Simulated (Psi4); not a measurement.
# C2H3F3 (1,1,1-trifluoroethane): TPSS/cc-pVDZ

Aim: the energy change on altering one bond length of C2H3F3 (1,1,1-trifluoroethane) at TPSS/cc-pVDZ, from 2 runs. 

The results are computed with Psi4 1.11.

6 further runs of the same task are left out: 4 that didn't finish, 2 set aside as unsound or not needed.

**The experiment to reproduce.**

From NIST CCCBDB, for the gas: dipole moment 2.32 D.

The results are compared with them further down.

**1. The molecule**

C2H3F3: 8 atoms, total charge 0, spin state singlet. SMILES: `CC(F)(F)F`. The shape is that of a PBE0-D4/def2-TZVP optimisation.

Bond lengths: C1–C2 1.497 Å, C2–F3 1.341 Å, C2–F4 1.341 Å, C2–F5 1.341 Å, C1–H6 1.089 Å, C1–H7 1.089 Å, C1–H8 1.089 Å. Some angles: C1–C2–F3 111.8°, C1–C2–F4 111.8°, C1–C2–F5 111.8°, F3–C2–F4 107.1°, F3–C2–F5 107.1°, F4–C2–F5 107.1°, C2–C1–H6 109.3°, C2–C1–H7 109.3°, C2–C1–H8 109.3°, H6–C1–H7 109.7°.

**2. Energy and gradient at TPSS/cc-pVDZ**

c2h3f3.json reads:

```json
{
  "schema_name": "qcschema_input",
  "schema_version": 1,
  "molecule": {
    "schema_name": "qcschema_molecule",
    "schema_version": 2,
    "symbols": ["C", "C", "F", "F", "F", "H", "H", "H"],
    "geometry": [-1.16293746, -0.26739625, 0.89100587, 1.05371129, 0.2076809, -0.80067696, 3.19892838, -0.72187538, 0.17744528, 0.74681976, -0.86587251, -3.07590721, 1.42523144, 2.68397801, -1.19033849, -0.83450306, 0.63457003, 2.71156802, -1.39461788, -2.29526135, 1.15500061, -2.85839974, 0.5160842, 0.02645617],
    "molecular_charge": 0,
    "molecular_multiplicity": 1,
    "fix_symmetry": "c1",
    "fix_com": true,
    "fix_orientation": true
  },
  "driver": "gradient",
  "model": {
    "method": "tpss",
    "basis": "cc-pVDZ"
  },
  "keywords": {
    "puream": true,
    "e_convergence": 1e-09,
    "d_convergence": 1e-08,
    "scf_type": "pk",
    "dft_radial_points": 99,
    "dft_spherical_points": 590
  }
}
```

The run is started by

```
$ psi4 --qcschema c2h3f3.json -n 1 --memory 1600MB
```

stdout:

```text
[...]
  Running in c1 symmetry.
[...]
  Nuclear repulsion =  202.116393240640150
[...]
  Multiplicity = 1
[...]
  Nalpha       = 21
  Nbeta        = 21
[...]
    Number of basis functions: 85
[...]
   @RKS iter   1:  -377.39362275274920   -8.14591e-02   8.27968e-03 DIIS/ADIIS
[...]
   @RKS iter  11:  -377.61491596107822   -1.10276e-11   1.50874e-09 DIIS
[...]
    Orbital Energies [Eh]
    ---------------------
    Doubly Occupied:
       1A    -24.441768     2A    -24.441738     3A    -24.441713
       4A    -10.223000     5A    -10.022883     6A     -1.224198
       7A     -1.136134     8A     -1.136084     9A     -0.728600
      10A     -0.603604    11A     -0.524264    12A     -0.524249
      13A     -0.486993    14A     -0.401188    15A     -0.401180
      16A     -0.388084    17A     -0.388081    18A     -0.344109
      19A     -0.344090    20A     -0.332768    21A     -0.323784
[...]
  @RKS Final Energy:  -377.61491596107822
   => Energetics <=
    Nuclear Repulsion Energy =            202.1163932406401500
    One-Electron Energy =                -924.0004638187014052
    Two-Electron Energy =                 387.7549064744313796
    DFT Exchange-Correlation Energy =     -43.4857518574483635
    Empirical Dispersion Energy =           0.0000000000000000
    VV10 Nonlocal Energy =                  0.0000000000000000
    Total Energy =                       -377.6149159610782249
[...]
 Multipole Moments:
 ------------------------------------------------------------------------------------
     Multipole            Electronic (a.u.)      Nuclear  (a.u.)        Total (a.u.)
 ------------------------------------------------------------------------------------
 L = 1.  Multiply by 2.5417464519 to convert [e a0] to [Debye]
 Dipole X            :        -43.2139710           42.5959385           -0.6180325
 Dipole Y            :         -8.4953740            8.3631719           -0.1322021
 Dipole Z            :         32.8360110          -32.3642055            0.4718055
 Magnitude           :                                                    0.7886964
[...]
  -Total Gradient:
     Atom            X                  Y                   Z
    ------   -----------------  -----------------  -----------------
       1        0.000527800674     0.000082952574    -0.000398394435
       2        0.009524184371     0.002107199647    -0.007223604921
       3       -0.018044666434     0.008135706119    -0.008860277753
       4        0.003172741576     0.009395321424     0.019241528232
       5       -0.002710130313    -0.021338531625     0.002981381252
       6       -0.000764271480    -0.003323936772    -0.007300741088
       7        0.001365259229     0.007840117555    -0.001380928757
       8        0.006934322335    -0.002876228399     0.002922494663
[...]
```

The result, in JSON:

```text
{
 "driver": "gradient",
 "model": {
  "method": "tpss",
  "basis": "cc-pVDZ"
 },
 "success": true,
 "return_result": [0.0005278006741423064, 8.295257371577353e-05, -0.0003983944349432028, 0.009524184370639843, 0.002107199646903722, -0.0072236049214772224, -0.018044666434143652, 0.008135706119456826, -0.008860277752547746, 0.003172741576395896, 0.009395321423973674, 0.019241528231859317, -0.0027101303133320875, -0.021338531624817803, 0.0029813812515497168, -0.0007642714802010772, -0.0033239367723969654, -0.007300741087869628, 0.0013652592290998092, 0.00784011755548264, -0.0013809287568881182, 0.00693432233508226, -0.0028762283989988147, 0.0029224946632205318],
 "properties": {
  "calcinfo_nbasis": 85,
  "calcinfo_nmo": 85,
  "calcinfo_nalpha": 21,
  "calcinfo_nbeta": 21,
  "calcinfo_natom": 8,
  "nuclear_repulsion_energy": 202.11639324064015,
  "return_energy": -377.6149159610782,
  "return_gradient": [0.0005278006741423064, 8.295257371577353e-05, -0.0003983944349432028, 0.009524184370639843, 0.002107199646903722, -0.0072236049214772224, -0.018044666434143652, 0.008135706119456826, -0.008860277752547746, 0.003172741576395896, 0.009395321423973674, 0.019241528231859317, -0.0027101303133320875, -0.021338531624817803, 0.0029813812515497168, -0.0007642714802010772, -0.0033239367723969654, -0.007300741087869628, 0.0013652592290998092, 0.00784011755548264, -0.0013809287568881182, 0.00693432233508226, -0.0028762283989988147, 0.0029224946632205318],
  "scf_one_electron_energy": -924.0004638187014,
  "scf_two_electron_energy": 387.7549064744314,
  "scf_xc_energy": -43.48575185744836,
  "scf_dipole_moment": [-0.6180324662376719, -0.13220209747446177, 0.4718054797730389],
  "scf_total_energy": -377.6149159610782,
  "scf_total_gradient": [0.0005278006741423064, 8.295257371577353e-05, -0.0003983944349432028, 0.009524184370639843, 0.002107199646903722, -0.0072236049214772224, -0.018044666434143652, 0.008135706119456826, -0.008860277752547746, 0.003172741576395896, 0.009395321423973674, 0.019241528231859317, -0.0027101303133320875, -0.021338531624817803, 0.0029813812515497168, -0.0007642714802010772, -0.0033239367723969654, -0.007300741087869628, 0.0013652592290998092, 0.00784011755548264, -0.0013809287568881182, 0.00693432233508226, -0.0028762283989988147, 0.0029224946632205318],
  "scf_iterations": 11
 }
}
```

Run time: 47 s. Hardware: 1 thread of Intel Xeon Platinum 8488C (Sapphire Rapids), shared host; peak memory 0.94 GiB.

**3. The distorted shape at the same level**

c2h3f3.in reads:

```
memory 1600 MB

molecule mol {
  0 1
  C     -2.27133364    -0.50494994     1.73690208
  C      1.05371129     0.20768090    -0.80067696
  F      3.19892838    -0.72187538     0.17744528
  F      0.74681976    -0.86587251    -3.07590721
  F      1.42523144     2.68397801    -1.19033849
  H     -1.94289924     0.39701634     3.55746423
  H     -2.50301406    -2.53281504     2.00089682
  H     -3.96679592     0.27853051     0.87235238
  units au
  symmetry c1
}

set globals {
  basis                cc-pVDZ
  puream               true
  e_convergence        1e-09
  d_convergence        1e-08
  scf_type             pk
  dft_radial_points    99
  dft_spherical_points 590
}

E, wfn = gradient('tpss', return_wfn=True)
oeprop(wfn, 'LOWDIN_CHARGES', 'DIPOLE', 'WIBERG_LOWDIN_INDICES', title='TPSS')
```

The run is started by

```
$ psi4 -n 1 c2h3f3.in c2h3f3.out
```

c2h3f3.out (excerpt; [...] marks lines left out):

```text
[...]
  Running in c1 symmetry.
[...]
  Nuclear repulsion =  185.865489381037975
[...]
  Multiplicity = 1
[...]
  Nalpha       = 21
  Nbeta        = 21
[...]
    Number of basis functions: 85
[...]
   @RKS iter   1:  -377.17508167156257   -2.85402e-01   9.40313e-03 ADIIS/DIIS
[...]
   @RKS iter  12:  -377.52463211061075   -1.87583e-12   1.28250e-09 DIIS
[...]
  @RKS Final Energy:  -377.52463211061075
   => Energetics <=
    Nuclear Repulsion Energy =            185.8654893810379747
    One-Electron Energy =                -891.4154941968203048
    Two-Electron Energy =                 371.3157366942827480
    DFT Exchange-Correlation Energy =     -43.2903639891111496
    Empirical Dispersion Energy =           0.0000000000000000
    VV10 Nonlocal Energy =                  0.0000000000000000
    Total Energy =                       -377.5246321106107530
[...]
  -Total Gradient:
     Atom            X                  Y                   Z
    ------   -----------------  -----------------  -----------------
       1       -0.035410717727    -0.007619832311     0.027029906909
       2        0.035248645422     0.007620523903    -0.026857671494
       3        0.001435089157     0.005699460758    -0.011283478338
       4        0.010985490959     0.006275090690     0.001339148887
       5        0.008333237903    -0.007567041978    -0.005950039417
       6       -0.012038297761    -0.007572552903    -0.003264081156
       7       -0.008672433593     0.010053330478     0.006088151234
       8        0.000125367004    -0.006864928094     0.012878905221
[...]
 Multipole Moments:
 ------------------------------------------------------------------------------------
     Multipole            Electronic (a.u.)      Nuclear  (a.u.)        Total (a.u.)
 ------------------------------------------------------------------------------------
 L = 1.  Multiply by 2.5417464519 to convert [e a0] to [Debye]
 Dipole X            :          6.3244988           -6.8458626           -0.5213637
 Dipole Y            :          1.3554079           -1.4668963           -0.1114884
 Dipole Z            :         -4.8266353            5.2246644            0.3980291
 Magnitude           :                                                    0.6653397
[...]
```

Run time: 46 s. Hardware: 1 thread of Intel Xeon Platinum 8488C (Sapphire Rapids), shared host; peak memory 1.1 GiB.

**4. Outcome**

At TPSS/cc-pVDZ:

```
                                                         quantity          value
                                        first shape: total energy  -377.61492 Eh
                                       first shape: dipole moment         2.00 D
                                         first shape: HOMO energy       -8.81 eV
                                         first shape: LUMO energy        1.65 eV
                                       first shape: HOMO–LUMO gap       10.46 eV
                            first shape: largest force on an atom     1.117 eV/Å
                                    distorted shape: total energy  -377.52463 Eh
                                   distorted shape: dipole moment         1.69 D
                                     distorted shape: HOMO energy       -7.17 eV
                                     distorted shape: LUMO energy       -2.07 eV
                                   distorted shape: HOMO–LUMO gap        5.10 eV
                        distorted shape: largest force on an atom     2.324 eV/Å
energy change with the C1–C2 bond stretched from 1.497 to 2.245 Å       2.457 eV
```

**Reading.** With the C1–C2 bond stretched from 1.497 to 2.245 Å the energy rises by 2.46 eV (237 kJ/mol). The first shape isn't relaxed at this level, so the change isn't measured from a minimum. The largest force (first shape) is 1.12 eV/Å: the shape isn't a stationary point for this species at this level. The measured dipole moment is 2.32 D (NIST CCCBDB); the computed value is 0.32 D (14 %) too low.
